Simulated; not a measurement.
**CH₄Si (singlet): inputs that go wrong at scale of all distances = 1.122**

2 inputs are run for CH₄Si (singlet) as typed; the log has to tell whether the result can be used and what must change.

Method: the settings change from run to run; program: unnamed code, Gaussian basis.

21 further runs of the same task are left out: 1 for a mislabelled method, 18 that didn't finish, 2 set aside as unsound or not needed.

### Step 1. What is computed

The geometry derives from a PBE0/def2-TZVP stationary point (not a proven minimum). All distances are scaled together.

6 atoms, charge 0, spin multiplicity 1.

Atoms are counted from 1 here; the program's logs count them from 0.

Bond lengths: Si1–C2 1.906 Å, Si1–H3 1.659 Å, Si1–H4 1.659 Å, C2–H5 1.216 Å, C2–H6 1.216 Å. Angles: C2–Si1–H3 122.7°, C2–Si1–H4 122.7°, H3–Si1–H4 114.7°, Si1–C2–H5 122.2°, Si1–C2–H6 122.2°, H5–C2–H6 115.7°.

### Step 2. Try 1

in.yaml reads:

```yaml
crystal:
  periodic: [false, false, false]
  atoms:
    - {symbol: Si, position_ang: [0.000000, 0.000000, 0.594536]}
    - {symbol: C, position_ang: [0.000000, 0.000000, -1.311496]}
    - {symbol: H, position_ang: [0.000000, 1.396280, 1.489599]}
    - {symbol: H, position_ang: [0.000000, -1.396280, 1.489599]}
    - {symbol: H, position_ang: [0.000000, 1.029401, -1.958798]}
    - {symbol: H, position_ang: [0.000000, -1.029401, -1.958798]}
basis:
  gaussian: {orbitals: cc-pVDZ}
magnetization: {spin_polarized: false, initial_magnetization: 8}
hamiltonian: {xc: hf}
accuracy: high
output: {forces: true, orbitals: {seedname: orbitals}}
```

Started as:

```sh
> dft run in.yaml --threads 1 --pin off --events-out ev --progress --plain --max-ram 2393MiB
```

Output:

```text
Functional definition: HF
  name "HF"
  cite "Fock, Z. Phys. 61, 126 (1930) doi:10.1007/BF01340294"
  parent pbe
  exchange = exact_x
  correlation = 0
1164 factors; integrals over basis functions are off by at most 3.7e-9 eV
mean field evaluation 1: about -8928.0064 eV, gradient 1.4e1 eV
mean field evaluation 2: about -8928.1475 eV, gradient 1.4e1 eV
mean field evaluation 4: about -8930.1821 eV, gradient 2.5e0 eV
mean field evaluation 8: about -8930.3061 eV, gradient 4.6e-1 eV
mean field evaluation 16: about -8930.3207 eV, gradient 1.5e-1 eV
mean field evaluation 32: about -8931.2770 eV, gradient 1.3e0 eV
mean field evaluation 64: about -8930.5444 eV, gradient 7.3e-1 eV
mean field -8931.44369053 eV, -328.2245016769 hartree, gradient 2.3e-8 eV, S^2 20.000000; 2 other end points of the search recorded, 0 dependent functions left out
the calculation of the forces begins
reference -8931.44369053 eV, -328.2245016769 hartree; 16, 8 occupied and 36, 44 virtual orbitals, 1164 factors
Total energy: -8931.44369053 eV, -328.2245016769 hartree
Atom 0 at     0.000000     0.000000     0.594536 Å, force     0.000000     0.000000     1.795174 eV/Å
Atom 1 at     0.000000     0.000000    -1.311496 Å, force    -0.000000     0.000000   -12.572134 eV/Å
Atom 2 at     0.000000     1.396280     1.489599 Å, force    -0.000000     5.410920     3.418858 eV/Å
Atom 3 at     0.000000    -1.396280     1.489599 Å, force    -0.000000    -5.410920     3.418858 eV/Å
Atom 4 at     0.000000     1.029401    -1.958798 Å, force     0.000000    -1.725840     1.969621 eV/Å
Atom 5 at     0.000000    -1.029401    -1.958798 Å, force     0.000000     1.725840     1.969621 eV/Å
Dipole moment:     0.000000    -0.000000    -0.423486 e Å
```

Wall time 2.2 s (1 thread of Arm Neoverse V1, shared host).

**Diagnosis.** The run converged, which proves nothing about the input. Far too many unpaired electrons are asked for. Its energy belongs to the state of multiplicity 9, not to the singlet that was meant. Fix: set initial_magnetization to that of the wanted state.

### Step 3. Try 2

in.yaml reads:

```yaml
crystal:
  periodic: [false, false, false]
  atoms:
    - {symbol: Si, position_ang: [0.000000, 0.000000, 0.594536]}
    - {symbol: C, position_ang: [0.000000, 0.000000, -1.311496]}
    - {symbol: H, position_ang: [0.000000, 1.396280, 1.489599]}
    - {symbol: H, position_ang: [0.000000, -1.396280, 1.489599]}
    - {symbol: H, position_ang: [0.000000, 1.029401, -1.958798]}
    - {symbol: H, position_ang: [0.000000, -1.029401, -1.958798]}
basis:
  gaussian: {orbitals: cc-pVDZ}
magnetization: {spin_polarized: false}
correlation: {method: qcisd_t, electrons: valence}
accuracy: high
output: {forces: true}
```

Same command.

Output:

```text
Error: YAML parse error: error: line 13 column 23: unknown variant `qcisd_t`, expected one of mp2, rpa, ccsd, ccsd_t, bccd, bccd_t, ccsdt, ccsdt_q, ccsdt_q_b, ccsdtq, fci, sc_nevpt2, fic_nevpt4_sd, fic_mrcisd_q, fic_mrcisd_q_relaxed
  --> <input>:13:23
   |
11 |   gaussian: {orbitals: cc-pVDZ}
12 | magnetization: {spin_polarized: false}
13 | correlation: {method: qcisd_t, electrons: valence}
   |                       ^ unknown variant `qcisd_t`, expected one of mp2, rpa, ccsd, ccsd_t, bccd, bccd_t, ccsdt, ccsdt_q, ccsdt_q_b, ccsdtq, fci, sc_nevpt2, fic_nevpt4_sd, fic_mrcisd_q, fic_mrcisd_q_relaxed
14 | accuracy: high
15 | output: {forces: true}
   |
```

Wall time 0.03 s (1 thread of Arm Neoverse V1, shared host).

Diagnosis: The run was refused. The method's name isn't one that the program knows. Cure: name one from the list in the message.

### Step 4. How the runs ended

| try | level | ended | cause | time |
| --- | --- | --- | --- | --- |
| 1 | HF/cc-pVDZ | converged | far too many unpaired electrons are asked for | 2.2 s |
| 2 | 'qcisd_t'/cc-pVDZ | refused | the method's name isn't one that the program knows | 0.03 s |

1 converged, 1 refused. The input that converges on a wrong geometry or spin is the dangerous one: no error points at it, so geometry and ⟨S²⟩ have to be checked.
